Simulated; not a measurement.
**BSiP (quintet): from Hartree-Fock to the top rungs, def2-QZVPP**

Aim: climb from Hartree-Fock through coupled cluster for BSiP (quintet) at one geometry and basis, and see what each rung misses.

Program: an electronic-structure code, Gaussian basis. Level of theory: def2-QZVPP, core rule «outside noble gas», up to 11 orbitals frozen. These are calculated values, not measurements.

Plan: UHF; ROHF; CCSD(T) on UHF.

2 further runs of the same task are left out: 2 set aside as unsound or not needed.

## 1. What is computed

The geometry is a PBE0/def2-TZVP stationary point (not a proven minimum) of the parent state, kept for this charge and spin.

3 atoms, charge 0, spin multiplicity 5.

Atoms are counted from 1 here; the program's logs count them from 0.

Bond lengths: B1–P2 1.813 Å, B1–Si3 2.032 Å, P2–Si3 2.135 Å. Angles: P2–B1–Si3 67.2°, B1–P2–Si3 61.3°, B1–Si3–P2 51.5°.

In the tables R marks a restricted open-shell determinant and U an unrestricted one; energies count from the table's Hartree-Fock row.

## 2. UHF

in.yaml reads:

```yaml
crystal:
  periodic: [false, false, false]
  atoms:
    - {symbol: B, position_ang: [0.000000, -1.336957, 0.188448]}
    - {symbol: P, position_ang: [0.000000, 0.294228, 0.979363]}
    - {symbol: Si, position_ang: [0.000000, 0.190151, -1.152618]}
basis:
  gaussian: {orbitals: "def2-QZVPP.json"}
magnetization: {spin_polarized: true, initial_magnetization: 4}
hamiltonian: {xc: hf}
output: {orbitals: {seedname: orbitals}}
```

The run is started by

```
$ dft run in.yaml --threads 1 --pin off --events-out ev --progress --plain --max-ram 2393MiB
```

The log of the run:

```text
Functional definition: HF
  name "HF"
  cite "Fock, Z. Phys. 61, 126 (1930) doi:10.1007/BF01340294"
  parent pbe
  exchange = exact_x
  correlation = 0
1102 factors; their error is unknown
mean field evaluation 1: about -17799.9034 eV, gradient 1.0e1 eV
mean field evaluation 2: about -17800.9508 eV, gradient 5.0e0 eV
mean field evaluation 4: about -17801.5221 eV, gradient 1.5e0 eV
mean field evaluation 8: about -17801.6556 eV, gradient 2.9e-1 eV
mean field evaluation 16: about -17801.7631 eV, gradient 7.5e-4 eV
mean field evaluation 32: about -17801.7569 eV, gradient 1.4e-1 eV
mean field evaluation 64: about -17801.5736 eV, gradient 4.9e-1 eV
mean field evaluation 96: about -17801.1743 eV, gradient 7.5e-1 eV
mean field evaluation 128: about -17800.7405 eV, gradient 4.0e0 eV
mean field -17801.76313196 eV, -654.2027286312 hartree, gradient 2.4e-5 eV, S^2 6.053419; 2 other end points of the search recorded, 0 dependent functions left out
reference -17801.76313196 eV, -654.2027286312 hartree; 19, 15 occupied and 178, 182 virtual orbitals, 1102 factors
Total energy: -17801.76313196 eV, -654.2027286312 hartree
```

Run time: 37 s. Hardware: 1 thread of Arm Neoverse V1, shared host; peak memory 0.54 GiB.

From the report: ⟨S²⟩ of the determinant 6.053 (pure quintet: 6.00).

## 3. ROHF

Changes to in.yaml since step 2:

```diff
@@ -8,3 +8,3 @@
   gaussian: {orbitals: "def2-QZVPP.json"}
-magnetization: {spin_polarized: true, initial_magnetization: 4}
+magnetization: {spin_polarized: false, initial_magnetization: 4}
 hamiltonian: {xc: hf}
```

Launched as before.

The log of the run:

```text
Functional definition: HF
  name "HF"
  cite "Fock, Z. Phys. 61, 126 (1930) doi:10.1007/BF01340294"
  parent pbe
  exchange = exact_x
  correlation = 0
1102 factors; their error is unknown
mean field evaluation 1: about -17799.9523 eV, gradient 1.1e1 eV
mean field evaluation 2: about -17800.8003 eV, gradient 5.3e0 eV
mean field evaluation 4: about -17801.2656 eV, gradient 1.6e0 eV
mean field evaluation 8: about -17801.4216 eV, gradient 2.5e-1 eV
mean field evaluation 16: about -17801.5229 eV, gradient 2.1e-5 eV
mean field evaluation 32: about -17801.4439 eV, gradient 5.6e-1 eV
mean field evaluation 64: about -17800.5035 eV, gradient 2.3e0 eV
mean field evaluation 96: about -17799.8011 eV, gradient 6.6e0 eV
mean field evaluation 128: about -17798.9498 eV, gradient 7.7e-2 eV
mean field -17801.52289269 eV, -654.1939000006 hartree, gradient 4.3e-5 eV, S^2 6.000000; 3 other end points of the search recorded, 0 dependent functions left out
reference -17801.52289269 eV, -654.1939000006 hartree; 19, 15 occupied and 178, 182 virtual orbitals, 1102 factors
Total energy: -17801.52289269 eV, -654.1939000006 hartree
```

It took 31 s on 1 thread of Arm Neoverse V1, shared host; peak memory 0.54 GiB.

## 4. CCSD(T) on UHF

Changes to in.yaml since step 3:

```diff
@@ -8,4 +8,3 @@
   gaussian: {orbitals: "def2-QZVPP.json"}
-magnetization: {spin_polarized: false, initial_magnetization: 4}
-hamiltonian: {xc: hf}
-output: {orbitals: {seedname: orbitals}}
+magnetization: {spin_polarized: true, initial_magnetization: 4}
+correlation: {method: ccsd_t, electrons: outside_noble_gas}
```

The run is started by

```
$ dft run in.yaml --threads 4 --pin off --events-out ev --progress --plain --max-ram 9574MiB
```

The log of the run, shortened:

```text
Functional definition: HF
  name "HF"
  cite "Fock, Z. Phys. 61, 126 (1930) doi:10.1007/BF01340294"
  parent pbe
[...]
1186 factors; integrals over basis functions are off by at most 1.0e-3 eV
[...]
mean field -17801.76338165 eV, -654.2027378071 hartree, gradient 7.6e-6 eV, S^2 6.053419; 20 other end points of the search recorded, 0 dependent functions left out
determinant -17801.76338165 eV, -654.2027378071 hartree, with singles and doubles -17810.69328232 eV, -654.5309056037 hartree
determinant -17801.33014629 eV, -654.1868167011 hartree, with singles and doubles -17810.08694501 eV, -654.5086231186 hartree
determinant -17800.41296598 eV, -654.1531109467 hartree, with singles and doubles -17809.50645794 eV, -654.4872906122 hartree
determinant -17800.27391010 eV, -654.1480007371 hartree, with singles and doubles -17808.96993111 eV, -654.4675736149 hartree
[...]
determinant -17798.52681630 eV, -654.0837962244 hartree, with singles and doubles -17807.56206832 eV, -654.4158356116 hartree
determinant -17798.31865255 eV, -654.0761463477 hartree, with singles and doubles -17806.80028019 eV, -654.3878404141 hartree
determinant -17798.30853788 eV, -654.0757746401 hartree, with singles and doubles -17807.11745277 eV, -654.3994962917 hartree
11 core orbitals not correlated: weight in the atoms' cores, before any rotation towards them, 1.000 or more for the frozen orbitals, at most 0.000 for the correlated occupied ones
reference -17801.76338165 eV, -654.2027378071 hartree; 8, 4 occupied and 178, 182 virtual orbitals, 1186 factors
second order -8.15023099 eV of doubles, -0.00000000 eV of singles
cycle   1  -8.70174099 eV  change   -5.8e-1 eV  update   2.6e-2
[...]
cycle  13  -8.74693873 eV  change   -5.8e-6 eV  update   7.4e-6
perturbative correction -0.69556749 eV, -0.0255616339 hartree
Total energy: -17811.20588788 eV, -654.5497435105 hartree
```

It took 87 s on 4 threads of Arm Neoverse V1, shared host; peak memory 3.3 GiB.

From the report: ⟨S²⟩ of the determinant 6.053 (pure quintet: 6.00); correlation -9.4425 eV; T1 0.035; largest double amplitude 0.05.

## 5. The ladder

No level here is safe as a reference; UCCSD(T) serves as a yardstick only. 

```csv
method,energy from the lowest RHF (meV),from UCCSD(T) (meV),time
RHF,0.0,+9683.0,
UHF,-240.5,+9442.5,
UMP2,-8390.7,+1292.3,
UCCSD,-8987.4,+695.6,
UCCSD(T),-9683.0,0,87 s
```

## 6. Summary of results

```
                     quantity        value
UCCSD(T) below the RHF energy   -9.6830 eV
           UMP2 from UCCSD(T)  +1292.3 meV
```
